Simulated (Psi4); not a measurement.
# A workflow on HNC (hydrogen isocyanide)

We compute a structure relaxation (singlet HNC, TPSS/cc-pVTZ), then the energy (doublet CHN+, UTPSS/cc-pVTZ), then a geometry optimisation (doublet CHN+, UTPSS/cc-pVTZ), then a single-point energy (singlet HNC, TPSS/cc-pVTZ) of CHN. 

The calculation is run with Psi4 1.11.

**Measured values to compare with.**

From NIST CCCBDB, for the gas: dipole moment 3.05 D.

The results are compared with them further down.

## Step 1: Starting point

HNC: 3 atoms, total charge 0, spin state singlet. SMILES: `[C-]#[NH+]`. The coordinates come from a PBE0-D4/def2-TZVP relaxation. The run starts from this shape.

Bond lengths: C1–N2 1.163 Å, N2–H3 0.997 Å. Angles: C1–N2–H3 180.0°.

## Step 2: A geometry optimisation at TPSS/cc-pVTZ (density fitting) (run 1)

The input, calc.inp:

```
memory 1600 MB

molecule {
  0 1
  C     -0.623470     0.883520    -0.241540
  N      0.031410    -0.044070     0.012200
  H      0.592060    -0.839450     0.229340
}

set globals {
  basis cc-pVTZ
}

opt('tpss')
print_variables()
```

On the command line:

```
psi4 calc.inp calc.out -n 1
```

calc.out:

```text
[...]
  Running in cs symmetry.
[...]
  Nuclear repulsion =   24.287414571477516
[...]
  Multiplicity = 1
[...]
  Nalpha       = 7
  Nbeta        = 7
[...]
    Number of basis functions: 74
[...]
   @DF-RKS iter   1:   -93.26781124802004   -2.89822e-01   1.20446e-02 DIIS/ADIIS
[...]
   @DF-RKS iter   7:   -93.44897533000758   -1.70530e-13   1.74485e-09 DIIS
[...]
    Orbital Energies [Eh]
    ---------------------
    Doubly Occupied:
       1Ap   -14.145108     2Ap   -10.039253     3Ap    -0.886802
       4Ap    -0.619921     5Ap    -0.343165     1App   -0.343165
       6Ap    -0.284446
[...]
  @DF-RKS Final Energy:   -93.44897533000758
   => Energetics <=
    Nuclear Repulsion Energy =             24.0986387754407829
    One-Electron Energy =                -173.1166672056803293
    Two-Electron Energy =                  68.1869824350142437
    DFT Exchange-Correlation Energy =     -12.6179293347822803
    Empirical Dispersion Energy =           0.0000000000000000
    VV10 Nonlocal Energy =                  0.0000000000000000
    Total Energy =                        -93.4489753300075847
[...]
 Multipole Moments:
 ------------------------------------------------------------------------------------
     Multipole            Electronic (a.u.)      Nuclear  (a.u.)        Total (a.u.)
 ------------------------------------------------------------------------------------
 L = 1.  Multiply by 2.5417464519 to convert [e a0] to [Debye]
 Dipole X            :         -0.1063335            0.8363472            0.7300137
 Dipole Y            :          0.1413766           -1.1119121           -0.9705355
 Dipole Z            :          0.0000000            0.0000000            0.0000000
 Magnitude           :                                                    1.2144378
[...]
  -Total Gradient:
     Atom            X                  Y                   Z
    ------   -----------------  -----------------  -----------------
       1        0.000040222788    -0.000063092544     0.000000000000
       2       -0.000027707036     0.000057810578     0.000000000000
       3       -0.000011273466     0.000003651685     0.000000000000
[...]
```

On the terminal:

```text
Optimizer: Optimization complete!
```

It took 34 s on 1 thread of Intel Xeon Platinum 8259CL at 2.50GHz (Skylake/Cascade Lake), shared host; peak memory 0.6 GiB.

The path in brief:

| step | energy from the first frame kept (eV) | largest force (eV/Å) |
| --- | --- | --- |
| 0 | 0.0000 | 1.0714 |
| 1 | -0.0057 | 0.1242 |
| 2 | -0.0058 | 0.0038 |

After the run. Bond lengths: C1–N2 1.173 Å, N2–H3 1.002 Å. Angles: C1–N2–H3 180.0°.

## Step 3: The doublet cation: a single-point energy at UTPSS/cc-pVTZ (density fitting) (run 2)

The input, job.py:

```python
import psi4

psi4.set_memory('1600 MB')
psi4.set_num_threads(1)
psi4.core.set_output_file('output.dat', False)

molecule = psi4.geometry("""
1 2
C     -1.18415719     1.67825632    -0.45874424
N      0.06378393    -0.08972987     0.02475730
H      1.12838759    -1.59967017     0.43710688
units au
""")

psi4.set_options({
    'reference': 'uks',
})

e_tot, wfn = psi4.energy("tpss/cc-pVTZ", molecule=molecule, return_wfn=True)
print(f'total energy {e_tot:.8f} hartree = {e_tot * 27.211386:.5f} eV')
```

On the command line:

```
python job.py
```

output.dat:

```text
[...]
  Running in cs symmetry.
[...]
  Nuclear repulsion =   24.098632516691357
[...]
  Multiplicity = 2
[...]
  Nalpha       = 7
  Nbeta        = 6
[...]
    Number of basis functions: 74
[...]
   @DF-UKS iter   1:   -92.84502132711606    1.21717e-01   1.18535e-02 ADIIS/DIIS
[...]
   @DF-UKS iter  10:   -93.00757153718523   -8.20800e-09   3.21419e-07 DIIS
[...]
   @S^2 Observed:                7.877082602E-01
[...]
    Orbital Energies [Eh]
    ---------------------
    Alpha Occupied:
       1Ap   -14.516660     2Ap   -10.496077     3Ap    -1.237994
       4Ap    -0.949603     5Ap    -0.750617     6Ap    -0.690813
       1App   -0.690813
    Alpha Virtual:
       7Ap    -0.389266     2App   -0.389266     8Ap    -0.207948
       9Ap    -0.079753    10Ap    -0.012596     3App    0.016298
      11Ap     0.016298    12Ap     0.040643    13Ap     0.197836
       4App    0.197837    14Ap     0.282450     5App    0.297774
      15Ap     0.297775    16Ap     0.373364     6App    0.373364
      17Ap     0.415013    18Ap     0.591784     7App    0.746399
[...]
  @DF-UKS Final Energy:   -93.00757153718523
   => Energetics <=
    Nuclear Repulsion Energy =             24.0986325166913566
    One-Electron Energy =                -167.9182336926293999
    Two-Electron Energy =                  63.1069163106164410
    DFT Exchange-Correlation Energy =     -12.2948866718636403
    Empirical Dispersion Energy =           0.0000000000000000
    VV10 Nonlocal Energy =                  0.0000000000000000
    Total Energy =                        -93.0075715371852283
  UHF NO Occupations:
  HONO-2 :    5 Ap 1.9906150
  HONO-1 :    1App 1.9906135
[...]
 Multipole Moments:
 ------------------------------------------------------------------------------------
     Multipole            Electronic (a.u.)      Nuclear  (a.u.)        Total (a.u.)
 ------------------------------------------------------------------------------------
 L = 1.  Multiply by 2.5417464519 to convert [e a0] to [Debye]
 Dipole X            :         -0.7012861            0.8363741            0.1350880
 Dipole Y            :          0.9319255           -1.1118910           -0.1799655
 Dipole Z            :          0.0000000            0.0000000            0.0000000
 Magnitude           :                                                    0.2250253
[...]
```

On the terminal:

```text
total energy -93.00757154 hartree = -2530.86493 eV
```

Run time: 16 s. Hardware: 1 thread of Intel Xeon Platinum 8259CL at 2.50GHz (Skylake/Cascade Lake), shared host; peak memory 0.57 GiB.

## Step 4: The doublet cation: a structure relaxation at UTPSS/cc-pVTZ (density fitting) (run 3)

The input, chn.inp:

```
memory 1600 MB

molecule geom {
  1 2
  C     -0.626629     0.888095    -0.242757
  N      0.033753    -0.047483     0.013101
  H      0.597117    -0.846509     0.231307
  symmetry c1
}

set {
  basis cc-pVTZ
  reference uks
}

result, w = optimize("tpss", return_wfn=True)
print_variables()
```

On the command line:

```
psi4 -i chn.inp -o chn.out -n 1
```

chn.out:

```text
[...]
  Running in c1 symmetry.
[...]
  Nuclear repulsion =   24.098632495083393
[...]
  Multiplicity = 2
[...]
  Nalpha       = 7
  Nbeta        = 6
[...]
    Number of basis functions: 74
[...]
   @DF-UKS iter   1:   -92.84502132875926    1.21717e-01   8.88398e-03 DIIS/ADIIS
[...]
   @DF-UKS iter   9:   -93.01070102586198   -1.03739e-12   3.65219e-09 DIIS
[...]
   @S^2 Observed:                7.798358187E-01
[...]
  @DF-UKS Final Energy:   -93.01070102586198
   => Energetics <=
    Nuclear Repulsion Energy =             24.6046254524191141
    One-Electron Energy =                -168.9195132143893261
    Two-Electron Energy =                  63.6271603149336542
    DFT Exchange-Correlation Energy =     -12.3229735788254189
    Empirical Dispersion Energy =           0.0000000000000000
    VV10 Nonlocal Energy =                  0.0000000000000000
    Total Energy =                        -93.0107010258619766
  UHF NO Occupations:
  HONO-2 :    5  A 1.9925862
  HONO-1 :    6  A 1.9925862
[...]
 Multipole Moments:
 ------------------------------------------------------------------------------------
     Multipole            Electronic (a.u.)      Nuclear  (a.u.)        Total (a.u.)
 ------------------------------------------------------------------------------------
 L = 1.  Multiply by 2.5417464519 to convert [e a0] to [Debye]
 Dipole X            :         -0.6749094            0.8400721            0.1651627
 Dipole Y            :          0.8968701           -1.1167800           -0.2199099
 Dipole Z            :          0.0000000            0.0000000            0.0000000
 Magnitude           :                                                    0.2750256
[...]
  -Total Gradient:
     Atom            X                  Y                   Z
    ------   -----------------  -----------------  -----------------
       1        0.000158751258    -0.000223764117     0.000000000000
       2       -0.000308083234     0.000436639223    -0.000000000000
       3        0.000145087658    -0.000207260028     0.000000000000
[...]
```

On the terminal:

```text
Optimizer: Optimization complete!
```

Run time: 36 s. Hardware: 1 thread of Intel Xeon Platinum 8259CL at 2.50GHz (Skylake/Cascade Lake), shared host; peak memory 0.59 GiB.

After the run. Bond lengths: C1–N2 1.139 Å, N2–H3 1.025 Å. Angles: C1–N2–H3 180.0°.

## Step 5: A single-point energy at TPSS/cc-pVTZ (density fitting) (run 4)

The input, chn.dat:

```
memory 1.6 GB

molecule mol {
  0 1
  C     -0.616188     0.873328    -0.238710
  N      0.024542    -0.034457     0.009531
  H      0.600780    -0.851673     0.232728
  units angstrom
}

set globals {
  basis     cc-pVTZ
  reference rks
}

result = energy("tpss")
print_variables()
```

On the command line:

```
psi4 -n 1 chn.dat chn.out
```

chn.out:

```text
[...]
  Running in cs symmetry.
[...]
  Nuclear repulsion =   24.604629739288711
[...]
  Multiplicity = 1
[...]
  Nalpha       = 7
  Nbeta        = 7
[...]
    Number of basis functions: 74
[...]
   @DF-RKS iter   1:   -93.25518896269196   -2.56129e-01   1.22743e-02 DIIS/ADIIS
[...]
   @DF-RKS iter   8:   -93.44595110536756   -2.54057e-09   1.01490e-07 DIIS
[...]
    Orbital Energies [Eh]
    ---------------------
    Doubly Occupied:
       1Ap   -14.141995     2Ap   -10.025563     3Ap    -0.896094
       4Ap    -0.616314     5Ap    -0.350350     1App   -0.350350
       6Ap    -0.277564
[...]
  @DF-RKS Final Energy:   -93.44595110536756
   => Energetics <=
    Nuclear Repulsion Energy =             24.6046297392887112
    One-Electron Energy =                -174.1132999361711029
    Two-Electron Energy =                  68.7064495527878307
    DFT Exchange-Correlation Energy =     -12.6437304612729733
    Empirical Dispersion Energy =           0.0000000000000000
    VV10 Nonlocal Energy =                  0.0000000000000000
    Total Energy =                        -93.4459511053675556
[...]
 Multipole Moments:
 ------------------------------------------------------------------------------------
     Multipole            Electronic (a.u.)      Nuclear  (a.u.)        Total (a.u.)
 ------------------------------------------------------------------------------------
 L = 1.  Multiply by 2.5417464519 to convert [e a0] to [Debye]
 Dipole X            :         -0.0706862            0.8400008            0.7693146
 Dipole Y            :          0.0940295           -1.1168339           -1.0228044
 Dipole Z            :          0.0000000            0.0000000            0.0000000
 Magnitude           :                                                    1.2798335
[...]
```

It took 11 s on 1 thread of Intel Xeon Platinum 8259CL at 2.50GHz (Skylake/Cascade Lake), shared host; peak memory 0.56 GiB.

## Step 6: What came out

```
                                                               quantity         value
                           run 1, TPSS/cc-pVTZ: total energy at the end  -93.44898 Eh
                                     run 1, TPSS/cc-pVTZ: dipole moment        3.09 D
                                       run 1, TPSS/cc-pVTZ: HOMO energy      -7.74 eV
                                       run 1, TPSS/cc-pVTZ: LUMO energy      -0.52 eV
                                     run 1, TPSS/cc-pVTZ: HOMO–LUMO gap       7.22 eV
                                    doublet cation, run 2: total energy  -93.00757 Eh
              doublet cation, run 2: HOMO energy (highest over α and β)     -18.54 eV
               doublet cation, run 2: LUMO energy (lowest over α and β)     -16.22 eV
                                            doublet cation, run 2: ⟨S²⟩         0.788
                         doublet cation, run 3: total energy at the end  -93.01070 Eh
              doublet cation, run 3: HOMO energy (highest over α and β)     -18.74 eV
               doublet cation, run 3: LUMO energy (lowest over α and β)     -16.10 eV
                                            doublet cation, run 3: ⟨S²⟩         0.780
                                      run 4, TPSS/cc-pVTZ: total energy  -93.44595 Eh
                                     run 4, TPSS/cc-pVTZ: dipole moment        3.25 D
                                       run 4, TPSS/cc-pVTZ: HOMO energy      -7.55 eV
                                       run 4, TPSS/cc-pVTZ: LUMO energy      -0.17 eV
                                     run 4, TPSS/cc-pVTZ: HOMO–LUMO gap       7.39 eV
adiabatic ionisation energy (to the doublet cation, no zero-point term)     11.926 eV
```

**Reading.** The adiabatic ionisation energy (to the doublet cation, no zero-point term) is 11.93 eV (1151 kJ/mol). The optimisation (run 1, TPSS/cc-pVTZ) took 3 steps and changed the energy by -0.006 eV. At TPSS/cc-pVTZ: Experiment gives 3.05 D for the dipole moment (NIST CCCBDB), so the computed value is 0.04 D (1.2 %) too high. The optimisation (doublet cation, run 3) took 2 steps and changed the energy by -0.085 eV.
